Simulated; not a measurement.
## Cohesive energy of some main-group oxides

Method: r²SCAN (plane waves, PAW). References are measured values corrected to a static lattice or taken at low temperature (these still hold zero-point motion).

Values in eV/atom.

```json
[
 {"solid": "wurtzite ZnO", "reference": "3.8†", "r²SCAN": "3.79", "error (eV/atom)": "-0.01"},
 {"solid": "corundum (α-Al2O3)", "reference": "6.43†", "r²SCAN": "6.45", "error (eV/atom)": "+0.02"},
 {"solid": "rock-salt SrO", "reference": "5.23", "r²SCAN": "5.29", "error (eV/atom)": "+0.06"},
 {"solid": "rock-salt CaO", "reference": "5.53", "r²SCAN": "5.68", "error (eV/atom)": "+0.15"},
 {"solid": "rock-salt MgO", "reference": "5.2", "r²SCAN": "5.25", "error (eV/atom)": "+0.05"},
 {"solid": "α-quartz (SiO2)", "reference": "6.45†", "r²SCAN": "6.47", "error (eV/atom)": "+0.02"},
 {"solid": "antifluorite Li2O", "reference": "4.06", "r²SCAN": "3.98", "error (eV/atom)": "-0.08"}
]
```

Over these 7 solids the mean error is +0.03 eV/atom, the mean absolute error 0.06 eV/atom (median 0.05 eV/atom), and the worst case rock-salt CaO at +0.15 eV/atom; the value is above the reference in 5 of 7 cases.

All these references are brought to a static lattice.

† marks references with one source in our tables, § those from which another value on file, of any temperature, differs by over 15 %.

Differences are worked out from the printed values.

Free atoms are spin-polarised, in the lowest state found; at levels without +SOC their spin–orbit coupling is left out. Each level is taken at its own relaxed cell. The program's density-functional and Hartree–Fock values are scalar-relativistic unless marked +SOC, with PAW data made under PBE.

The program's runs of these crystals have no spin polarisation.

Not in this set, of the main-group oxides with a reference value in our tables and a result at some level: 2 for no value at r²SCAN (not run, a failed fit, an unstable or unbound cell, or a value held back for tests); 2 for spin–orbit terms of free atoms that are large (Br, In, Sn, Te, I, elements past barium). These can be a level's worst cases. At least 3 more with a reference value are held back for tests. Layered and molecular crystals are counted apart.

References as tabulated in Mejia-Rodriguez and Trickey (2018), arXiv:1807.09216. Worked out here from the CRC Handbook's enthalpies at 298 K, with a Debye model for the thermal and zero-point parts: ZnO, Al2O3, SrO, CaO, SiO2, Li2O.
